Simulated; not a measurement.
# LiH₂+ (triplet): BHLYP, wB97M-V, HSE06 over a scan of the scale of all distances, cc-pVQZ

Aim: run LiH₂+ (triplet) with these functionals over a scan of the scale of all distances, and hold them against the top wave-function level at the same points.

The runs use an electronic-structure code, Gaussian basis; cc-pVQZ, all electrons in the functionals.

To be run: BHLYP, wB97M-V, HSE06, at 0.875; 1.000; 1.140; 1.287; 1.524; 1.731; 1.986; 2.409.

22 further runs of the same task are left out: 20 that didn't finish, 2 set aside as unsound or not needed. Runs told in other sessions of the task aren't counted.

### Step 1. The system

The geometry derives from a PBE0/def2-TZVP stationary point (not a proven minimum). All distances are scaled together.

3 atoms, charge 1, spin multiplicity 3.

Atoms are counted from 1 here; the program's logs count them from 0.

No contacts short enough for the rule that draws bonds.

No dispersion term is added; wB97M-V holds VV10 nonlocal correlation. HSE06 is the plane-wave form.

The geometry shown and the zero of energy belong to the point 1.000. The yardstick, UCCSD(T), and other wave-function levels (R restricted, U unrestricted, valence and pair active spaces) come from earlier runs.

### Step 2. BHLYP, 0.875

File in.yaml:

```yaml
crystal:
  periodic: [false, false, false]
  atoms:
    - {symbol: Li, position_ang: [0.000000, 0.000000, 0.000000]}
    - {symbol: H, position_ang: [0.000000, 0.000000, -1.988561]}
    - {symbol: H, position_ang: [0.000000, 0.000000, 1.988561]}
basis:
  gaussian: {orbitals: cc-pVQZ}
total_charge: 1
magnetization: {spin_polarized: true, initial_magnetization: 2}
hamiltonian: {xc: {name: BHLYP}}
```

On the command line:

```bash
dft run in.yaml --threads 1 --pin off --events-out ev --progress --plain --max-ram 2393MiB
```

The log of the run, shortened:

```text
Functional definition: BHLYP
  name "BHLYP"
  cite "Becke, J. Chem. Phys. 98, 1372 (1993) doi:10.1063/1.464304"
  cite "Becke, Phys. Rev. A 38, 3098 (1988) doi:10.1103/PhysRevA.38.3098"
  cite "Lee, Yang & Parr, Phys. Rev. B 37, 785 (1988) doi:10.1103/PhysRevB.37.785"
[...]
284 factors; their error is unknown
[...]
mean field -225.57027399 eV, -8.2895546720 hartree, gradient 5.0e-5 eV, S^2 2.000009; 0 other end points of the search recorded, 0 dependent functions left out
reference -225.57043192 eV, -8.2895604760 hartree; 3, 1 occupied and 112, 114 virtual orbitals, 284 factors
Total energy: -225.57043192 eV, -8.2895604760 hartree
```

Run time: 1.1 s. Hardware: 1 thread of Arm Neoverse V2, shared host.

From the report: ⟨S²⟩ of the determinant 2.000 (pure triplet: 2.00).

### Step 3. BHLYP, 1.000

File in.yaml:

```yaml
crystal:
  periodic: [false, false, false]
  atoms:
    - {symbol: Li, position_ang: [0.000000, 0.000000, 0.000000]}
    - {symbol: H, position_ang: [0.000000, 0.000000, -2.272641]}
    - {symbol: H, position_ang: [0.000000, 0.000000, 2.272641]}
basis:
  gaussian: {orbitals: cc-pVQZ}
total_charge: 1
magnetization: {spin_polarized: true, initial_magnetization: 2}
hamiltonian: {xc: {name: BHLYP}}
```

The command is unchanged.

The log of the run, shortened:

```text
Functional definition: BHLYP
  name "BHLYP"
  cite "Becke, J. Chem. Phys. 98, 1372 (1993) doi:10.1063/1.464304"
  cite "Becke, Phys. Rev. A 38, 3098 (1988) doi:10.1103/PhysRevA.38.3098"
  cite "Lee, Yang & Parr, Phys. Rev. B 37, 785 (1988) doi:10.1103/PhysRevB.37.785"
[...]
284 factors; their error is unknown
[...]
mean field -225.59259092 eV, -8.2903748041 hartree, gradient 3.7e-5 eV, S^2 2.000005; 0 other end points of the search recorded, 0 dependent functions left out
reference -225.59275160 eV, -8.2903807090 hartree; 3, 1 occupied and 112, 114 virtual orbitals, 284 factors
Total energy: -225.59275160 eV, -8.2903807090 hartree
```

Wall time 1.1 s (1 thread of Arm Neoverse V2, shared host).

From the report: ⟨S²⟩ of the determinant 2.000 (pure triplet: 2.00).

### Step 4. BHLYP, 1.140

File in.yaml:

```yaml
crystal:
  periodic: [false, false, false]
  atoms:
    - {symbol: Li, position_ang: [0.000000, 0.000000, 0.000000]}
    - {symbol: H, position_ang: [0.000000, 0.000000, -2.590811]}
    - {symbol: H, position_ang: [0.000000, 0.000000, 2.590811]}
basis:
  gaussian: {orbitals: cc-pVQZ}
total_charge: 1
magnetization: {spin_polarized: true, initial_magnetization: 2}
hamiltonian: {xc: {name: BHLYP}}
```

Launched as before.

The log of the run, shortened:

```text
Functional definition: BHLYP
  name "BHLYP"
  cite "Becke, J. Chem. Phys. 98, 1372 (1993) doi:10.1063/1.464304"
  cite "Becke, Phys. Rev. A 38, 3098 (1988) doi:10.1103/PhysRevA.38.3098"
  cite "Lee, Yang & Parr, Phys. Rev. B 37, 785 (1988) doi:10.1103/PhysRevB.37.785"
[...]
284 factors; their error is unknown
[...]
mean field -225.52745751 eV, -8.2879811955 hartree, gradient 3.2e-5 eV, S^2 2.000002; 0 other end points of the search recorded, 0 dependent functions left out
reference -225.52762316 eV, -8.2879872828 hartree; 3, 1 occupied and 112, 114 virtual orbitals, 284 factors
Total energy: -225.52762316 eV, -8.2879872828 hartree
```

Wall time 0.93 s (1 thread of Arm Neoverse V2, shared host).

From the report: ⟨S²⟩ of the determinant 2.000 (pure triplet: 2.00).

From 1.000: +0.065 eV.

### Step 5. BHLYP, 1.287

File in.yaml:

```yaml
crystal:
  periodic: [false, false, false]
  atoms:
    - {symbol: Li, position_ang: [0.000000, 0.000000, 0.000000]}
    - {symbol: H, position_ang: [0.000000, 0.000000, -2.924889]}
    - {symbol: H, position_ang: [0.000000, 0.000000, 2.924889]}
basis:
  gaussian: {orbitals: cc-pVQZ}
total_charge: 1
magnetization: {spin_polarized: true, initial_magnetization: 2}
hamiltonian: {xc: {name: BHLYP}}
```

The command is unchanged.

The log of the run, shortened:

```text
Functional definition: BHLYP
  name "BHLYP"
  cite "Becke, J. Chem. Phys. 98, 1372 (1993) doi:10.1063/1.464304"
  cite "Becke, Phys. Rev. A 38, 3098 (1988) doi:10.1103/PhysRevA.38.3098"
  cite "Lee, Yang & Parr, Phys. Rev. B 37, 785 (1988) doi:10.1103/PhysRevB.37.785"
[...]
284 factors; their error is unknown
[...]
mean field -225.44876756 eV, -8.2850893932 hartree, gradient 3.7e-5 eV, S^2 2.000001; 0 other end points of the search recorded, 0 dependent functions left out
reference -225.44893765 eV, -8.2850956439 hartree; 3, 1 occupied and 112, 114 virtual orbitals, 284 factors
Total energy: -225.44893765 eV, -8.2850956439 hartree
```

Run time: 0.9 s. Hardware: 1 thread of Arm Neoverse V2, shared host.

From the report: ⟨S²⟩ of the determinant 2.000 (pure triplet: 2.00).

From 1.000: +0.144 eV.

### Step 6. BHLYP, 1.524

File in.yaml:

```yaml
crystal:
  periodic: [false, false, false]
  atoms:
    - {symbol: Li, position_ang: [0.000000, 0.000000, 0.000000]}
    - {symbol: H, position_ang: [0.000000, 0.000000, -3.463505]}
    - {symbol: H, position_ang: [0.000000, 0.000000, 3.463505]}
basis:
  gaussian: {orbitals: cc-pVQZ}
total_charge: 1
magnetization: {spin_polarized: true, initial_magnetization: 2}
hamiltonian: {xc: {name: BHLYP}}
```

The command is unchanged.

The log of the run, shortened:

```text
Functional definition: BHLYP
  name "BHLYP"
  cite "Becke, J. Chem. Phys. 98, 1372 (1993) doi:10.1063/1.464304"
  cite "Becke, Phys. Rev. A 38, 3098 (1988) doi:10.1103/PhysRevA.38.3098"
  cite "Lee, Yang & Parr, Phys. Rev. B 37, 785 (1988) doi:10.1103/PhysRevB.37.785"
[...]
284 factors; their error is unknown
[...]
mean field -225.35999924 eV, -8.2818272177 hartree, gradient 4.2e-5 eV, S^2 2.000000; 0 other end points of the search recorded, 0 dependent functions left out
reference -225.36017722 eV, -8.2818337581 hartree; 3, 1 occupied and 112, 114 virtual orbitals, 284 factors
Total energy: -225.36017722 eV, -8.2818337581 hartree
```

Run time: 0.93 s. Hardware: 1 thread of Arm Neoverse V2, shared host.

From the report: ⟨S²⟩ of the determinant 2.000 (pure triplet: 2.00).

From 1.000: +0.233 eV.

### Step 7. BHLYP, 1.731

File in.yaml:

```yaml
crystal:
  periodic: [false, false, false]
  atoms:
    - {symbol: Li, position_ang: [0.000000, 0.000000, 0.000000]}
    - {symbol: H, position_ang: [0.000000, 0.000000, -3.933942]}
    - {symbol: H, position_ang: [0.000000, 0.000000, 3.933942]}
basis:
  gaussian: {orbitals: cc-pVQZ}
total_charge: 1
magnetization: {spin_polarized: true, initial_magnetization: 2}
hamiltonian: {xc: {name: BHLYP}}
```

Same command.

The log of the run, shortened:

```text
Functional definition: BHLYP
  name "BHLYP"
  cite "Becke, J. Chem. Phys. 98, 1372 (1993) doi:10.1063/1.464304"
  cite "Becke, Phys. Rev. A 38, 3098 (1988) doi:10.1103/PhysRevA.38.3098"
  cite "Lee, Yang & Parr, Phys. Rev. B 37, 785 (1988) doi:10.1103/PhysRevB.37.785"
[...]
284 factors; their error is unknown
[...]
mean field -225.31859764 eV, -8.2803057368 hartree, gradient 4.0e-5 eV, S^2 2.000000; 0 other end points of the search recorded, 0 dependent functions left out
reference -225.31878715 eV, -8.2803127011 hartree; 3, 1 occupied and 112, 114 virtual orbitals, 284 factors
Total energy: -225.31878715 eV, -8.2803127011 hartree
```

Wall time 0.75 s (1 thread of Arm Neoverse V2, shared host).

From the report: ⟨S²⟩ of the determinant 2.000 (pure triplet: 2.00).

From 1.000: +0.274 eV.

### Step 8. BHLYP, 1.986

File in.yaml:

```yaml
crystal:
  periodic: [false, false, false]
  atoms:
    - {symbol: Li, position_ang: [0.000000, 0.000000, 0.000000]}
    - {symbol: H, position_ang: [0.000000, 0.000000, -4.513465]}
    - {symbol: H, position_ang: [0.000000, 0.000000, 4.513465]}
basis:
  gaussian: {orbitals: cc-pVQZ}
total_charge: 1
magnetization: {spin_polarized: true, initial_magnetization: 2}
hamiltonian: {xc: {name: BHLYP}}
```

Launched as before.

The log of the run, shortened:

```text
Functional definition: BHLYP
  name "BHLYP"
  cite "Becke, J. Chem. Phys. 98, 1372 (1993) doi:10.1063/1.464304"
  cite "Becke, Phys. Rev. A 38, 3098 (1988) doi:10.1103/PhysRevA.38.3098"
  cite "Lee, Yang & Parr, Phys. Rev. B 37, 785 (1988) doi:10.1103/PhysRevB.37.785"
[...]
284 factors; their error is unknown
[...]
mean field -225.29297424 eV, -8.2793640942 hartree, gradient 2.6e-5 eV, S^2 2.000000; 0 other end points of the search recorded, 0 dependent functions left out
reference -225.29318247 eV, -8.2793717465 hartree; 3, 1 occupied and 112, 114 virtual orbitals, 284 factors
Total energy: -225.29318247 eV, -8.2793717465 hartree
```

Run time: 0.9 s. Hardware: 1 thread of Arm Neoverse V2, shared host.

From the report: ⟨S²⟩ of the determinant 2.000 (pure triplet: 2.00).

From 1.000: +0.300 eV.

### Step 9. BHLYP, 2.409

File in.yaml:

```yaml
crystal:
  periodic: [false, false, false]
  atoms:
    - {symbol: Li, position_ang: [0.000000, 0.000000, 0.000000]}
    - {symbol: H, position_ang: [0.000000, 0.000000, -5.474792]}
    - {symbol: H, position_ang: [0.000000, 0.000000, 5.474792]}
basis:
  gaussian: {orbitals: cc-pVQZ}
total_charge: 1
magnetization: {spin_polarized: true, initial_magnetization: 2}
hamiltonian: {xc: {name: BHLYP}}
```

Same command.

The log of the run, shortened:

```text
Functional definition: BHLYP
  name "BHLYP"
  cite "Becke, J. Chem. Phys. 98, 1372 (1993) doi:10.1063/1.464304"
  cite "Becke, Phys. Rev. A 38, 3098 (1988) doi:10.1103/PhysRevA.38.3098"
  cite "Lee, Yang & Parr, Phys. Rev. B 37, 785 (1988) doi:10.1103/PhysRevB.37.785"
[...]
284 factors; their error is unknown
[...]
mean field -225.27641455 eV, -8.2787555370 hartree, gradient 1.1e-5 eV, S^2 2.000000; 0 other end points of the search recorded, 0 dependent functions left out
reference -225.27664975 eV, -8.2787641802 hartree; 3, 1 occupied and 112, 114 virtual orbitals, 284 factors
Total energy: -225.27664975 eV, -8.2787641802 hartree
```

Wall time 0.84 s (1 thread of Arm Neoverse V2, shared host).

From the report: ⟨S²⟩ of the determinant 2.000 (pure triplet: 2.00).

From 1.000: +0.316 eV.

### Step 10. wB97M-V, 0.875

File in.yaml:

```yaml
crystal:
  periodic: [false, false, false]
  atoms:
    - {symbol: Li, position_ang: [0.000000, 0.000000, 0.000000]}
    - {symbol: H, position_ang: [0.000000, 0.000000, -1.988561]}
    - {symbol: H, position_ang: [0.000000, 0.000000, 1.988561]}
basis:
  gaussian: {orbitals: cc-pVQZ}
total_charge: 1
magnetization: {spin_polarized: true, initial_magnetization: 2}
hamiltonian: {xc: {name: wB97M-V}}
output: {orbitals: {seedname: orbitals}}
```

Same command.

The log of the run, shortened:

```text
Functional definition: wB97M-V
  name "wB97M-V"
  cite "Mardirossian & Head-Gordon, J. Chem. Phys. 144, 214110 (2016) doi:10.1063/1.4952647"
  cite "Becke, J. Chem. Phys. 107, 8554 (1997) doi:10.1063/1.475007"
  cite "Vydrov & Van Voorhis, J. Chem. Phys. 133, 244103 (2010) doi:10.1063/1.3521275"
  # Of w^i u^j: cxij and so on, Table III.
[...]
  gx(w, u) = 1 - cx + cx01*u + cx10*w
[...]
      + integral(e_c_pw_mod_opposite_spin*gos(b97_w_opposite, b97_u_opposite)) + vv10(b, c)
284 factors; their error is unknown
153 factors; integrals over basis functions are off by at most 4.7e-5 eV
[...]
mean field -225.06676035 eV, -8.2710508870 hartree, gradient 1.4e-5 eV, S^2 2.000002; 0 other end points of the search recorded, 0 dependent functions left out
reference -225.06680200 eV, -8.2710524178 hartree; 3, 1 occupied and 112, 114 virtual orbitals, 284 factors
Total energy: -225.06680200 eV, -8.2710524178 hartree
```

Run time: 3 s. Hardware: 1 thread of Arm Neoverse V2, shared host.

From the report: ⟨S²⟩ of the determinant 2.000 (pure triplet: 2.00).

### Step 11. wB97M-V, 1.000

File in.yaml:

```yaml
crystal:
  periodic: [false, false, false]
  atoms:
    - {symbol: Li, position_ang: [0.000000, 0.000000, 0.000000]}
    - {symbol: H, position_ang: [0.000000, 0.000000, -2.272641]}
    - {symbol: H, position_ang: [0.000000, 0.000000, 2.272641]}
basis:
  gaussian: {orbitals: cc-pVQZ}
total_charge: 1
magnetization: {spin_polarized: true, initial_magnetization: 2}
hamiltonian: {xc: {name: wB97M-V}}
output: {forces: true, orbitals: {seedname: orbitals}}
```

Same command.

The log of the run:

```text
Functional definition: wB97M-V
  name "wB97M-V"
  cite "Mardirossian & Head-Gordon, J. Chem. Phys. 144, 214110 (2016) doi:10.1063/1.4952647"
  cite "Becke, J. Chem. Phys. 107, 8554 (1997) doi:10.1063/1.475007"
  cite "Vydrov & Van Voorhis, J. Chem. Phys. 133, 244103 (2010) doi:10.1063/1.3521275"
  # Of w^i u^j: cxij and so on, Table III.
  parameter omega = 0.3/bohr
  parameter cx = 0.15
  parameter cx01 = 1.007
  parameter cx10 = 0.259
  parameter css00 = 0.443
  parameter css04 = -1.437
  parameter css10 = -4.535
  parameter css20 = -3.390
  parameter css43 = 4.278
  parameter cos00 = 1.000
  parameter cos10 = 1.358
  parameter cos20 = 2.924
  parameter cos21 = -8.812
  parameter cos60 = -1.390
  parameter cos61 = 9.142
  parameter b = 6.0
  parameter c = 0.01
  gx(w, u) = 1 - cx + cx01*u + cx10*w
  gss(w, u) = css00 + css04*u^4 + css10*w + css20*w^2 + css43*w^4*u^3
  gos(w, u) = cos00 + cos10*w + (cos20 + cos21*u)*w^2 + (cos60 + cos61*u)*w^6
  exchange = spin_sum(e_x_unif_sr(omega)*gx(b97_w, b97_u_x)) + cx*exact_x_sr(omega) + exact_x_lr(omega)
  correlation = spin_sum(e_c_pw_mod_same_spin*gss(b97_w, b97_u_same))
      + integral(e_c_pw_mod_opposite_spin*gos(b97_w_opposite, b97_u_opposite)) + vv10(b, c)
284 factors; their error is unknown
153 factors; integrals over basis functions are off by at most 4.7e-5 eV
mean field evaluation 1: about -225.0692 eV, gradient 2.8e0 eV
mean field evaluation 2: about -225.1603 eV, gradient 5.6e-1 eV
mean field evaluation 4: about -225.1659 eV, gradient 1.2e-1 eV
mean field evaluation 8: about -225.1596 eV, gradient 4.5e-4 eV
mean field -225.15957478 eV, -8.2744617546 hartree, gradient 1.6e-5 eV, S^2 2.000001; 0 other end points of the search recorded, 0 dependent functions left out
the calculation of the forces begins
reference -225.15961907 eV, -8.2744633820 hartree; 3, 1 occupied and 112, 114 virtual orbitals, 284 factors
Total energy: -225.15961907 eV, -8.2744633820 hartree
Atom 0 at     0.000000     0.000000     0.000000 Å, force    -0.000000     0.000000     0.000000 eV/Å
Atom 1 at     0.000000     0.000000    -2.272641 Å, force     0.000000     0.000000    -0.038781 eV/Å
Atom 2 at     0.000000     0.000000     2.272641 Å, force     0.000000    -0.000000     0.038781 eV/Å
Dipole moment:     0.000000     0.000000    -0.000000 e Å
```

Wall time 3.4 s (1 thread of Arm Neoverse V2, shared host).

From the report: ⟨S²⟩ of the determinant 2.000 (pure triplet: 2.00).

(Part 1 of 3 ends here.)
